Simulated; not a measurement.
With the unnamed program at the PBE level (PAW), BaO in the rock salt structure (Fm-3m) relaxes to a = 5.574 Å. Ba has 6 nearest neighbours from 2.79 Å (octahedral); O has 6 nearest neighbours from 2.79 Å (octahedral). Against the elements it lies at -2.51 eV/atom, with no fitted shifts.

It is gapped at this level: 2.10 eV (direct). The valence maximum lies at X and the conduction minimum at X (3 equivalent valleys). Gap from PBE with spin–orbit coupling: 2.06 eV. The electron mass is 0.40, 0.40, 1.2 mₑ (principal values). The hole mass is 0.43, 3.9, 3.9 mₑ (principal values).

An equation-of-state fit gives a bulk modulus of 68.9 GPa.

Measured, for comparison: gap (eV) 4.40 [temperature not stated; as given in arXiv:2211.14644] against 2.10 (2.06 with spin–orbit coupling); a (Å) 5.540 [room temperature; 300 K; as given in Juan A. Santana, Jaron T. Krogel, Paul R. C. Kent et al., The Journal of Chemical Physics (2016), arXiv:1608.06321] against 5.574; B₀ (GPa) 74.1 [room temperature; 300 K; as given in Juan A. Santana, Jaron T. Krogel, Paul R. C. Kent et al., The Journal of Chemical Physics (2016), arXiv:1608.06321] against 68.9. The calculation is for a static lattice.

The PBE relaxation kept the symmetry of its start. The references are the lowest solids computed at this level, not always the standard phases (solids in place of the gases). Scalar-relativistic: spin–orbit coupling is off unless named, which matters more the heavier the elements.

Potentials: the earlier of the program's two PAW sets.
